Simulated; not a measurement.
# CHOSi (doublet): one geometry, many settings at a displaced geometry (v2)

Aim: run CHOSi (doublet) at one geometry under a spread of methods and options, and see what each costs and gives.

Computed with an electronic-structure code, Gaussian basis. Level: the settings change from run to run.

23 further runs of the same task are left out: 11 that didn't finish, 12 set aside as unsound or not needed. Runs told in other sessions of the task aren't counted.

**1. The geometry**

The geometry is a PBE0/def2-TZVP stationary point (not a proven minimum) with its atoms shifted at random (size 0.100 Å).

4 atoms, charge 0, spin multiplicity 2.

Atoms are counted from 1 here; the program's logs count them from 0.

Bond lengths: C1–O2 1.128 Å, Si3–H4 1.479 Å.

**2. CASCI(1,4)/STO-3G**

in.yaml reads:

```yaml
crystal:
  periodic: [false, false, false]
  atoms:
    - {symbol: C, position_ang: [0.089692, -0.013137, 2.149522]}
    - {symbol: O, position_ang: [-0.075182, 0.084038, 1.037545]}
    - {symbol: Si, position_ang: [0.001438, -0.091478, -1.464963]}
    - {symbol: H, position_ang: [0.084547, 1.371550, -1.263116]}
basis:
  gaussian: {orbitals: STO-3G, point_charges: [{charge: -0.50, position_ang: [2.810, -0.466, 0.837]}]}
magnetization: {spin_polarized: false, initial_magnetization: 1}
correlation: {active_space: {window: {electrons: 1, orbitals: 4}, fixed_orbitals: true}}
output: {forces: true}
```

Started as:

```sh
> dft run in.yaml --threads 1 --pin off --events-out ev --progress --plain --max-ram 2393MiB
```

Log:

```text
Functional definition: HF
  name "HF"
  cite "Fock, Z. Phys. 61, 126 (1930) doi:10.1007/BF01340294"
  parent pbe
  exchange = exact_x
  correlation = 0
246 factors; integrals over basis functions are off by at most 2.2e-5 eV
mean field evaluation 1: about -10810.2012 eV, gradient 1.4e1 eV
mean field evaluation 2: about -10810.2353 eV, gradient 1.4e1 eV
mean field evaluation 4: about -10810.8966 eV, gradient 8.8e-1 eV
mean field evaluation 8: about -10810.9009 eV, gradient 2.4e-6 eV
mean field evaluation 16: about -10810.8518 eV, gradient 4.8e-1 eV
mean field -10810.90087762 eV, -397.2932793606 hartree, gradient 1.4e-6 eV, S^2 0.750000; 4 other end points of the search recorded, 0 dependent functions left out
reference -10810.90087762 eV, -397.2932793606 hartree; 15, 14 occupied and 5, 6 virtual orbitals, 246 factors
state -10810.90087762 eV, -397.2932793606 hartree
the calculation of the forces begins
Total energy: -10810.90087762 eV, -397.2932793606 hartree
Atom 0 at     0.089692    -0.013137     2.149522 Å, force     0.527169    -0.251924     2.973977 eV/Å
Atom 1 at    -0.075182     0.084038     1.037545 Å, force    -0.364997     0.134382    -3.183963 eV/Å
Atom 2 at     0.001438    -0.091478    -1.464963 Å, force     0.001614     0.317035     0.307367 eV/Å
Atom 3 at     0.084547     1.371550    -1.263116 Å, force    -0.016709    -0.220400    -0.153066 eV/Å
Dipole moment:     0.052038    -0.034340     0.149637 e Å
```

Wall time 0.21 s (1 thread of Arm Neoverse V1, shared host).

From the report: 4 determinants; active occupations 1.00, 0.00, 0.00, 0.00. With so small a space the active step adds no correlation: the energy is the mean field's.

**3. NEVPT2(3,5)/6-31G**

in.yaml reads:

```yaml
crystal:
  periodic: [false, false, false]
  atoms:
    - {symbol: C, position_ang: [0.089692, -0.013137, 2.149522]}
    - {symbol: O, position_ang: [-0.075182, 0.084038, 1.037545]}
    - {symbol: Si, position_ang: [0.001438, -0.091478, -1.464963]}
    - {symbol: H, position_ang: [0.084547, 1.371550, -1.263116]}
basis:
  gaussian: {orbitals: 6-31G}
magnetization: {spin_polarized: false, initial_magnetization: 1}
correlation: {method: sc_nevpt2, electrons: valence, active_space: {window: {electrons: 3, orbitals: 5}, states: [{multiplicity: 2, weights: [1, 0.5]}, {multiplicity: 4, weights: [1]}]}}
output: {forces: true}
```

Launched as before.

Log, shortened:

```text
Functional definition: HF
  name "HF"
  cite "Fock, Z. Phys. 61, 126 (1930) doi:10.1007/BF01340294"
  parent pbe
[...]
673 factors; integrals over basis functions are off by at most 4.1e-8 eV
[...]
mean field -10940.62780192 eV, -402.0606558965 hartree, gradient 2.7e-6 eV, S^2 0.750000; 4 other end points of the search recorded, 0 dependent functions left out
reference -10940.62780192 eV, -402.0606558965 hartree; 15, 14 occupied and 18, 19 virtual orbitals, 673 factors
state -10941.02017863 eV, -402.0750754749 hartree
state -10940.14980521 eV, -402.0430898417 hartree
state -10941.02017863 eV, -402.0750754749 hartree; corrected -10947.33456374 eV, -402.3071248477 hartree
state -10940.14980521 eV, -402.0430898417 hartree; corrected -10946.47085048 eV, -402.2753839708 hartree
state -10939.13037003 eV, -402.0056262898 hartree
state -10939.13037003 eV, -402.0056262898 hartree; corrected -10945.41216915 eV, -402.2364781495 hartree
state -10941.02020360 eV, -402.0750763924 hartree
[...]
state -10941.02020360 eV, -402.0750763924 hartree; corrected -10947.33502428 eV, -402.3071417722 hartree
state -10940.14923726 eV, -402.0430689699 hartree; corrected -10946.47122886 eV, -402.2753978759 hartree
state -10939.13046334 eV, -402.0056297190 hartree; corrected -10945.41287276 eV, -402.2365040067 hartree
[...]
WARN: the results are in doubt because another end's mean lies 0.000 eV lower, and its corrected mean 0.001 eV higher
WARN: the results are in doubt because close orbitals or states may skew the forces
Total energy: -10946.39340459 eV, -402.2725378867 hartree
Atom 0 at     0.089692    -0.013137     2.149522 Å, force     0.805757    -0.484521     5.474370 eV/Å
Atom 1 at    -0.075182     0.084038     1.037545 Å, force    -0.837944     0.585748    -4.300336 eV/Å
Atom 2 at     0.001438    -0.091478    -1.464963 Å, force    -0.019844    -1.061591    -1.334183 eV/Å
Atom 3 at     0.084547     1.371550    -1.263116 Å, force     0.052031     0.960364     0.160150 eV/Å
Dipole moment:    -0.005154     0.051614     0.208328 e Å
In doubt: another end's mean lies 0.000 eV lower, and its corrected mean 0.001 eV higher
In doubt: close orbitals or states may skew the forces
```

Run time: 3.3 s. Hardware: 1 thread of Arm Neoverse V1, shared host.

From the report: 50 determinants; active occupations (of the averaged states) 1.57, 0.81, 0.61, 0.01, 0.00. The program marks this result as in doubt; its last lines say why.

**4. MP2 on UHF/6-31G**

in.yaml reads:

```yaml
crystal:
  periodic: [false, false, false]
  atoms:
    - {symbol: C, position_ang: [0.089692, -0.013137, 2.149522]}
    - {symbol: O, position_ang: [-0.075182, 0.084038, 1.037545]}
    - {symbol: Si, position_ang: [0.001438, -0.091478, -1.464963]}
    - {symbol: H, position_ang: [0.084547, 1.371550, -1.263116]}
basis:
  gaussian: {orbitals: 6-31G}
magnetization: {spin_polarized: true, initial_magnetization: 1}
correlation: {method: mp2, electrons: outside_noble_gas}
scf: {lower_state_search: light}
output: {forces: true}
```

The command is unchanged.

Log, shortened:

```text
Functional definition: HF
  name "HF"
  cite "Fock, Z. Phys. 61, 126 (1930) doi:10.1007/BF01340294"
  parent pbe
[...]
375 factors; integrals over basis functions are off by at most 2.0e-4 eV
[...]
mean field -10940.65802837 eV, -402.0617666983 hartree, gradient 2.7e-6 eV, S^2 0.757119; 6 other end points of the search recorded, 0 dependent functions left out
7 core orbitals not correlated: weight in the atoms' cores, before any rotation towards them, 1.000 or more for the frozen orbitals, at most 0.000 for the correlated occupied ones
reference -10940.65802837 eV, -402.0617666983 hartree; 8, 7 occupied and 18, 19 virtual orbitals, 375 factors
second order -6.50331849 eV of doubles, -0.00000000 eV of singles
[...]
Total energy: -10947.16134687 eV, -402.3007592449 hartree
Atom 0 at     0.089692    -0.013137     2.149522 Å, force     0.769996    -0.451268     5.467672 eV/Å
Atom 1 at    -0.075182     0.084038     1.037545 Å, force    -0.760131     0.424276    -5.256253 eV/Å
Atom 2 at     0.001438    -0.091478    -1.464963 Å, force    -0.090157    -1.377316    -0.353811 eV/Å
Atom 3 at     0.084547     1.371550    -1.263116 Å, force     0.080292     1.404308     0.142392 eV/Å
Dipole moment:     0.000603     0.138839     0.203697 e Å
```

It took 0.63 s on 1 thread of Arm Neoverse V1, shared host.

From the report: ⟨S²⟩ of the determinant 0.757 (pure doublet: 0.75).

**5. BCCD on ROHF/cc-pVDZ**

in.yaml reads:

```yaml
crystal:
  periodic: [false, false, false]
  atoms:
    - {symbol: C, position_ang: [0.089692, -0.013137, 2.149522]}
    - {symbol: O, position_ang: [-0.075182, 0.084038, 1.037545]}
    - {symbol: Si, position_ang: [0.001438, -0.091478, -1.464963]}
    - {symbol: H, position_ang: [0.084547, 1.371550, -1.263116]}
basis:
  gaussian: {orbitals: cc-pVDZ}
magnetization: {spin_polarized: false, initial_magnetization: 1}
correlation: {method: bccd, electrons: outside_noble_gas, diis_vectors: 12}
```

Same command.

Log, shortened:

```text
Functional definition: HF
  name "HF"
  cite "Fock, Z. Phys. 61, 126 (1930) doi:10.1007/BF01340294"
  parent pbe
[...]
493 factors; integrals over basis functions are off by at most 1.3e-3 eV
[...]
mean field -10943.70178113 eV, -402.1736225489 hartree, gradient 2.5e-6 eV, S^2 0.750000; 5 other end points of the search recorded, 0 dependent functions left out
[...]
determinant -10943.70178113 eV, -402.1736225489 hartree, with singles and doubles -10954.28967680 eV, -402.5627205382 hartree
determinant -10942.89925243 eV, -402.1441301634 hartree, with singles and doubles -10953.53845722 eV, -402.5351137279 hartree
7 core orbitals not correlated: weight in the atoms' cores, before any rotation towards them, 1.000 or more for the frozen orbitals, at most 0.000 for the correlated occupied ones
reference -10943.70178113 eV, -402.1736225489 hartree; 8, 7 occupied and 36, 37 virtual orbitals, 493 factors
second order -9.70022162 eV of doubles, -0.06372709 eV of singles
cycle   1  -10.54962467 eV  change    3.8e-2 eV  update   1.8e-2
[...]
cycle  12  -10.55319278 eV  change    2.2e-6 eV  update   1.0e-5
Total energy: -10954.25497391 eV, -402.5614452305 hartree
```

It took 3.9 s on 1 thread of Arm Neoverse V1, shared host.

From the report: correlation -10.5532 eV; largest double amplitude 0.08.

**6. BCCD/6-31G**

in.yaml: that of step 5 with these lines changed.

```diff
@@ -8,4 +8,5 @@
 basis:
-  gaussian: {orbitals: cc-pVDZ}
-magnetization: {spin_polarized: false, initial_magnetization: 1}
-correlation: {method: bccd, electrons: outside_noble_gas, diis_vectors: 12}
+  gaussian: {orbitals: 6-31G, point_charges: [{charge: 0.50, position_ang: [3.832, -0.370, 0.895]}]}
+magnetization: {spin_polarized: true, initial_magnetization: 1}
+hamiltonian: {xc: {name: r2SCAN}}
+correlation: {method: bccd, electrons: all}
```

Same command.

Log, shortened:

```text
Functional definition: r2SCAN
  name "r2SCAN"
  cite "Furness, Kaplan, Ning, Perdew & Sun, J. Phys. Chem. Lett. 11, 8208 (2020) doi:10.1021/acs.jpclett.0c02405"
  cite "Furness, Kaplan, Ning, Perdew & Sun, J. Phys. Chem. Lett. 11, 9248 (2020) doi:10.1021/acs.jpclett.0c03077"
  parent r2scan
[...]
375 factors; integrals over basis functions are off by at most 2.0e-4 eV
[...]
mean field -10969.50849365 eV, -403.1220017416 hartree, gradient 8.1e-6 eV, S^2 0.752983; 4 other end points of the search recorded, 0 dependent functions left out
reference -10940.15542363 eV, -402.0432963147 hartree; 15, 14 occupied and 18, 19 virtual orbitals, 375 factors
second order -7.17581646 eV of doubles, -0.39415188 eV of singles
cycle   1  -6.79666617 eV  change    7.5e-1 eV  update   1.3e-1
[...]
cycle  15  -7.41595812 eV  change    3.5e-5 eV  update   2.3e-5
Total energy: -10947.57138175 eV, -402.3158277489 hartree
```

It took 5.5 s on 1 thread of Arm Neoverse V1, shared host.

From the report: ⟨S²⟩ of the determinant 0.753 (pure doublet: 0.75); correlation -7.4160 eV; largest double amplitude 0.07.

**7. The runs in one table**

Where basis and cores are those of an earlier UCCSDT(Q)/cc-pVDZ run (-10954.7011 eV), and the records show the same count of frozen orbitals and kind of state, the miss against it is given; a blank cell means that this couldn't be shown. † marks a result that the program doubts.

```
                                                 level         correlated  functions  energy (eV)  from UCCSDT(Q) (meV)    time
             CASCI(1,4)/STO-3G (beside a point charge)                            20  -10810.9009                        0.21 s
          NEVPT2(3,5)/6-31G (mean of several states) †            valence         33  -10946.3934                         3.3 s
                                      MP2 on UHF/6-31G  outside noble gas         33  -10947.1613                        0.63 s
                                  BCCD on ROHF/cc-pVDZ  outside noble gas         51  -10954.2550                 446.1   3.9 s
BCCD/6-31G (beside a point charge, on r2SCAN orbitals)                all         33  -10947.5714                         5.5 s
```

**8. Results**

```
quantity                                                          value
    runs                                                              5
quickest              CASCI(1,4)/STO-3G (beside a point charge), 0.21 s
 slowest  BCCD/6-31G (beside a point charge, on r2SCAN orbitals), 5.5 s
```

**Reading.** Total energies in different bases, with other cores or another treatment of relativity can't be set against each other. BCCD/6-31G (beside a point charge, on r2SCAN orbitals) took 26 times as long as CASCI(1,4)/STO-3G (beside a point charge); the jobs differ in more than the method.
